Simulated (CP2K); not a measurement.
# C3H6O (oxetane) at AM1

What is the vertical singlet–triplet gap of C3H6O (oxetane) at AM1? 

Program for the calculation: CP2K 2026.2.

2 further runs of the same task are left out: 1 that didn't finish, 1 set aside as unsound or not needed.

**The experiment to reproduce.**

From NIST CCCBDB, for the gas: dipole moment 1.94 D.

The results are compared with them further down.

## (1) The structure to begin with

C3H6O has 10 atoms, charge 0, and is taken as a singlet. SMILES: `C1COC1`. The coordinates come from a PBE0-D4/def2-TZVP relaxation.

Bond lengths: C1–C2 1.532 Å, C2–O3 1.434 Å, C1–C4 1.532 Å, O3–C4 1.434 Å, C1–H5 1.089 Å, C1–H6 1.089 Å, C2–H7 1.095 Å, C2–H8 1.095 Å, C4–H9 1.095 Å, C4–H10 1.095 Å. Some angles: C1–C2–O3 91.9°, C2–C1–C4 84.4°, C2–O3–C4 91.7°, C1–C4–O3 91.9°, C1–C2–H7 115.7°, C1–C2–H8 115.8°, O3–C2–H7 111.7°, O3–C2–H8 111.8°, C2–C1–H5 115.3°, C2–C1–H6 115.5°.

## (2) The energy at AM1

Input file run.inp:

```
&GLOBAL
   PROJECT_NAME run
   RUN_TYPE ENERGY
   PRINT_LEVEL MEDIUM
&END GLOBAL
&FORCE_EVAL
   METHOD Quickstep
   &DFT
      &QS
         METHOD AM1
         EPS_DEFAULT 1.0E-10
         &SE
            &COULOMB
               CUTOFF [angstrom] 50
               RC_RANGE [angstrom] 0
            &END COULOMB
            &EXCHANGE
               CUTOFF [angstrom] 50
               RC_RANGE [angstrom] 0
            &END EXCHANGE
         &END SE
      &END QS
      # isolated system
      &POISSON
         PERIODIC NONE
         POISSON_SOLVER ANALYTIC
      &END POISSON
      # SCF settings
      &SCF
         SCF_GUESS ATOMIC
         EPS_SCF 1.0E-07
         MAX_SCF 150
         ADDED_MOS 4
         &DIAGONALIZATION
            ALGORITHM STANDARD
         &END DIAGONALIZATION
         &MIXING
            METHOD DIRECT_P_MIXING
            ALPHA 0.4
         &END MIXING
      &END SCF
      # extra output
      &PRINT
         &MOMENTS
            PERIODIC F
            REFERENCE COM
            MAX_MOMENT 1
         &END MOMENTS
         &MO ON
            ENERGIES T
            OCCUPATION_NUMBERS T
            NDIGITS 6
            &EACH
               QS_SCF 0
            &END EACH
            ADD_LAST NUMERIC
         &END MO
         &HIRSHFELD OFF
         &END HIRSHFELD
      &END PRINT
   &END DFT
   &SUBSYS
      # vacuum box
      &CELL
         ABC 14.6 14.6 14
         PERIODIC NONE
      &END CELL
      &COORD
         C     -0.599130     0.517750    -0.075190
         C     -0.419380    -0.997090     0.061270
         O      1.008280    -0.871970     0.109830
         C      0.930030     0.555770     0.001820
         H     -1.025190     0.851830    -1.020120
         H     -1.121860     1.003500     0.747450
         H     -0.819130    -1.441330     0.978800
         H     -0.745780    -1.595590    -0.795340
         H      1.348230     1.052830     0.883310
         H      1.443940     0.924300    -0.891830
      &END COORD
      &TOPOLOGY
         &CENTER_COORDINATES
         &END CENTER_COORDINATES
      &END TOPOLOGY
   &END SUBSYS
&END FORCE_EVAL
```

Launch:

```bash
OMP_NUM_THREADS=1 cp2k.psmp run.inp > run.out
```

Standard output:

```text
CP2K| version string:                                       CP2K version 2026.2
 CP2K| Input file name                                                   run.inp

 GLOBAL| Basis set file name                                           BASIS_SET
 GLOBAL| Potential file name                                           POTENTIAL
 GLOBAL| Coordinate file name                                      __STD_INPUT__
 GLOBAL| Method name                                                        CP2K
 GLOBAL| Project name                                                        run
 GLOBAL| Run type                                                         ENERGY
 GLOBAL| FFT library                                                       FFTW3
 GLOBAL| Diagonalization library                                       ScaLAPACK
 GLOBAL| Global print level                                               MEDIUM
 GLOBAL| Total number of message passing processes                             1
 GLOBAL| Number of threads for this process                                    1
 GLOBAL| CPU model name                                                  UNKNOWN

 CELL| Volume [angstrom^3]:                                          2984.240000
 CELL| Vector a [angstrom]:      14.600     0.000     0.000   |a| =    14.600000
 CELL| Vector b [angstrom]:       0.000    14.600     0.000   |b| =    14.600000
 CELL| Vector c [angstrom]:       0.000     0.000    14.000   |c| =    14.000000
 CELL| Angle (b,c), alpha [degree]:                                    90.000000
 CELL| Angle (a,c), beta  [degree]:                                    90.000000
 CELL| Angle (a,b), gamma [degree]:                                    90.000000
 CELL| Numerically orthorhombic:                                             YES
 CELL| Periodicity                                                          NONE

 GENERATE|  Preliminary Number of Bonds generated:                             0
 GENERATE|  Achieved consistency in connectivity generation.

                                   2008 - 2015

 SEMIEMPIRICAL|                             Coulomb Integral cutoff/taper values
 SEMIEMPIRICAL| Cutoff [a.u.]                                             94.486
 SEMIEMPIRICAL| Taper  [a.u.]                                             94.486
 SEMIEMPIRICAL| Range  [a.u.]                                              0.000

 SEMIEMPIRICAL|                            Exchange Integral cutoff/taper values
 SEMIEMPIRICAL| Cutoff [a.u.]                                             94.486
 SEMIEMPIRICAL| Taper  [a.u.]                                             94.486
 SEMIEMPIRICAL| Range  [a.u.]                                              0.000

 ATOMIC KIND INFORMATION

  1. Atomic kind: C                                     Number of atoms:       3

     Orbital Basis Set                                             Carbon_STO-6G

       Number of orbital shell sets:                                           2
       Number of orbital shells:                                               2
       Number of primitive Cartesian functions:                               12
       Number of Cartesian basis functions:                                    4
       Number of spherical basis functions:                                    4
       Norm type:                                                              2

     AE Potential information for                                         Carbon
       Gaussian exponent of the core charge distribution:               3.373250
       Electronic configuration (s p d ...):                       2   2   0   0

  2. Atomic kind: O                                     Number of atoms:       1

     Orbital Basis Set                                             Oxygen_STO-6G

       Number of orbital shell sets:                                           2
       Number of orbital shells:                                               2
       Number of primitive Cartesian functions:                               12
       Number of Cartesian basis functions:                                    4
       Number of spherical basis functions:                                    4
       Norm type:                                                              2

     AE Potential information for                                         Oxygen
       Gaussian exponent of the core charge distribution:               3.753049
       Electronic configuration (s p d ...):                       2   4   0   0

  3. Atomic kind: H                                     Number of atoms:       6

     Orbital Basis Set                                           Hydrogen_STO-6G

       Number of orbital shell sets:                                           1
       Number of orbital shells:                                               1
       Number of primitive Cartesian functions:                                6
       Number of Cartesian basis functions:                                    1
       Number of spherical basis functions:                                    1
       Norm type:                                                              2

     AE Potential information for                                       Hydrogen
       Gaussian exponent of the core charge distribution:              12.500000
       Electronic configuration (s p d ...):                       1   0   0   0

 MOLECULE KIND INFORMATION

 All atoms are their own molecule, skipping detailed information

 TOTAL NUMBERS AND MAXIMUM NUMBERS

  Total number of            - Atomic kinds:                                   3
                             - Atoms:                                         10
                             - Shell sets:                                    14
                             - Shells:                                        14
                             - Primitive Cartesian functions:                 84
                             - Cartesian basis functions:                     22
                             - Spherical basis functions:                     22

  Maximum angular momentum of the orbital basis functions:                     1

 MODULE QUICKSTEP: ATOMIC COORDINATES IN ANGSTROM

   Atom Kind Element         X             Y             Z       Z(eff)     Mass
      1    1 C     6      6.539830      8.089130      6.945470   4.0000  12.0107
      2    1 C     6      6.719580      6.574290      7.081930   4.0000  12.0107
      3    2 O     8      8.147240      6.699410      7.130490   6.0000  15.9994
      4    1 C     6      8.068990      8.127150      7.022480   4.0000  12.0107
      5    3 H     1      6.113770      8.423210      6.000540   1.0000   1.0079
      6    3 H     1      6.017100      8.574880      7.768110   1.0000   1.0079
      7    3 H     1      6.319830      6.130050      7.999460   1.0000   1.0079
      8    3 H     1      6.393180      5.975790      6.225320   1.0000   1.0079
      9    3 H     1      8.487190      8.624210      7.903970   1.0000   1.0079
     10    3 H     1      8.582900      8.495680      6.128830   1.0000   1.0079

 SCF PARAMETERS         Density guess:                                    ATOMIC
                        --------------------------------------------------------
                        max_scf:                                             150
                        max_scf_history:                                       0
                        max_diis:                                              4
                        --------------------------------------------------------
                        eps_scf:                                        1.00E-07
                        eps_scf_history:                                0.00E+00
                        eps_diis:                                       1.00E-01
                        eps_eigval:                                     1.00E-05
                        --------------------------------------------------------
                        level_shift [a.u.]:                             0.000000
                        added MOs                                         4    0
                        --------------------------------------------------------
                        Mixing method:                           DIRECT_P_MIXING
                        --------------------------------------------------------
                        No outer SCF

 PW_GRID| Information for grid number                                          1
 PW_GRID| Cutoff [a.u.]                                                      1.0
 PW_GRID| spherical cutoff:                                                   NO
 PW_GRID|   Bounds   1             -7       7                Points:          15
 PW_GRID|   Bounds   2             -7       7                Points:          15
 PW_GRID|   Bounds   3             -6       5                Points:          12
 PW_GRID| Volume element (a.u.^3)   7.459         Volume (a.u.^3)     20138.6500
 PW_GRID| Grid span                                                    FULLSPACE

 POISSON| Solver                                                        ANALYTIC
 POISSON| Periodicity                                                       NONE

 Extrapolation method: initial_guess

 Number of electrons:                                                         24
 Number of occupied orbitals:                                                 12
 Number of molecular orbitals:                                                16

 Number of orbital functions:                                                 22
 Number of independent orbital functions:                                     22

 SCF WAVEFUNCTION OPTIMIZATION

  Step     Update method      Time    Convergence         Total energy    Change
  ------------------------------------------------------------------------------
     1 P_Mix/Diag. 0.40E+00    0.0     0.78617273       -21.9217911557 -2.19E+01
     2 P_Mix/Diag. 0.40E+00    0.0     0.51077992       -24.2162790856 -2.29E+00
     3 P_Mix/Diag. 0.40E+00    0.0     0.32179420       -25.9025486703 -1.69E+00
     4 P_Mix/Diag. 0.40E+00    0.0     0.20066838       -27.0300789670 -1.13E+00
     5 P_Mix/Diag. 0.40E+00    0.0     0.12465521       -27.7499203291 -7.20E-01
     6 P_Mix/Diag. 0.40E+00    0.0     0.07736920       -28.1981623699 -4.48E-01
     7 DIIS/Diag.  0.81E-02    0.0     0.08620649       -28.4733538750 -2.75E-01
     8 DIIS/Diag.  0.40E-03    0.0     0.00142894       -28.8966029249 -4.23E-01
     9 DIIS/Diag.  0.42E-03    0.0     0.01322308       -28.8966008015  2.12E-06
    10 DIIS/Diag.  0.36E-02    0.0     0.01289435       -28.8964180596  1.83E-04
    11 DIIS/Diag.  0.54E-03    0.0     0.00115917       -28.8966039250 -1.86E-04
    12 DIIS/Diag.  0.17E-04    0.0     0.00004703       -28.8966049412 -1.02E-06
    13 DIIS/Diag.  0.58E-05    0.0     0.00002016       -28.8966049446 -3.40E-09
    14 DIIS/Diag.  0.82E-06    0.0     0.00000238       -28.8966049449 -3.03E-10
    15 DIIS/Diag.  0.15E-06    0.0     0.00000039       -28.8966049449 -1.24E-11
    16 DIIS/Diag.  0.43E-07    0.0     0.00000006       -28.8966049449 -2.77E-13

  *** SCF run converged in    16 steps ***

  Core-core repulsion energy [eV]:                           1676.14342041371856
  Core Hamiltonian energy [eV]:                             -1240.45383476014172
  Two-electron integral energy [eV]:                        -2444.01238992158642
  Electronic energy [eV]:                                   -2462.46002972093493

  Total energy [eV]:                                         -786.31660930721637

  Atomic reference energy [eV]:                               785.29579831921501
  Heat of formation [kcal/mol]:                               -23.54046248124107

 MO| EIGENVALUES AND OCCUPATION NUMBERS
 MO|
 MO|  Index      Eigenvalue [a.u.]        Eigenvalue [eV]             Occupation
 MO|      1              -1.503639             -40.916090               2.000000
 MO|      2              -1.138657             -30.984421               2.000000
 MO|      3              -1.009688             -27.475010               2.000000
 MO|      4              -0.791374             -21.534373               2.000000
 MO|      5              -0.647432             -17.617525               2.000000
 MO|      6              -0.632781             -17.218848               2.000000
 MO|      7              -0.611118             -16.629375               2.000000
 MO|      8              -0.497005             -13.524190               2.000000
 MO|      9              -0.489404             -13.317371               2.000000
 MO|     10              -0.450870             -12.268808               2.000000
 MO|     11              -0.450605             -12.261598               2.000000
 MO|     12              -0.384468             -10.461897               2.000000
 MO|     13               0.109768               2.986949               0.000000
 MO|     14               0.116339               3.165751               0.000000
 MO|     15               0.134344               3.655681               0.000000
 MO|     16               0.153007               4.163543               0.000000
 MO| Sum:                                                              24.000000
 MO| E(Fermi):           -0.384468 a.u.        -10.461897 eV
 MO| Band gap:            0.494236 a.u.         13.448846 eV

 POPULATION ANALYSIS

  # Atom   Element   Kind        Atomic population                    Net charge
       1      C         1                 4.221634                     -0.221634
       2      C         1                 4.034292                     -0.034292
       4      C         1                 4.034294                     -0.034294
       3      O         2                 6.266249                     -0.266249
       5      H         3                 0.900103                      0.099897
       6      H         3                 0.900123                      0.099877
       7      H         3                 0.911155                      0.088845
       8      H         3                 0.910499                      0.089501
       9      H         3                 0.911153                      0.088847
      10      H         3                 0.910498                      0.089502
 # Total charge                          24.000000                     -0.000000

 SE_DIPOLE| Dipole type                                             non-periodic
 SE_DIPOLE| Moment [a.u.]           0.56825177      -0.49149781       0.06030775
 SE_DIPOLE| Moment [Debye]          1.44435180      -1.24926270       0.15328699
 SE_DIPOLE| Derivative [a.u.]       0.00000000       0.00000000       0.00000000

 ENERGY| Total FORCE_EVAL ( QS ) energy [hartree]            -28.896604944910280

 MEMORY| Estimated peak process memory [MiB]                                 138

 -------------------------------------------------------------------------------
 ----                             MULTIGRID INFO                            ----
 -------------------------------------------------------------------------------
 total grid count     :           930              cutoff [a.u.]            1.00

 -------------------------------------------------------------------------------
 -                                                                             -
 -                                T I M I N G                                  -
 -                                                                             -
 -------------------------------------------------------------------------------
 SUBROUTINE                       CALLS  ASD         SELF TIME        TOTAL TIME
                                MAXIMUM       AVERAGE  MAXIMUM  AVERAGE  MAXIMUM
 CP2K                                 1  1.0    0.003    0.003    0.032    0.032
 qs_energies                          1  2.0    0.000    0.000    0.025    0.025
 scf_env_do_scf                       1  3.0    0.000    0.000    0.024    0.024
 scf_env_do_scf_inner_loop           16  4.0    0.001    0.001    0.024    0.024
 qs_scf_new_mos                      16  5.0    0.000    0.000    0.016    0.016
 calculate_dm_sparse                 16  6.0    0.000    0.000    0.010    0.010
 cp_dbcsr_plus_fm_fm_t               16  7.0    0.000    0.000    0.010    0.010
 dbcsr_multiply_generic              16  8.0    0.001    0.001    0.008    0.008
 qs_ks_update_qs_env                 16  5.0    0.000    0.000    0.005    0.005
 rebuild_ks_matrix                   16  6.0    0.000    0.000    0.005    0.005
 build_se_fock_matrix                16  7.0    0.000    0.000    0.005    0.005
 make_m2s                            32  9.0    0.000    0.000    0.004    0.004
 build_fock_matrix_coulomb           16  8.0    0.001    0.001    0.004    0.004
 qs_init_subsys                       1  2.0    0.001    0.001    0.003    0.003
 dbcsr_finalize                     285 10.2    0.001    0.001    0.002    0.002
 -------------------------------------------------------------------------------

 -------------------------------------------------------------------------------
```

Wall time 0.26 s (1 thread of Arm Neoverse V1, shared host).

[end of part 1 of 2]
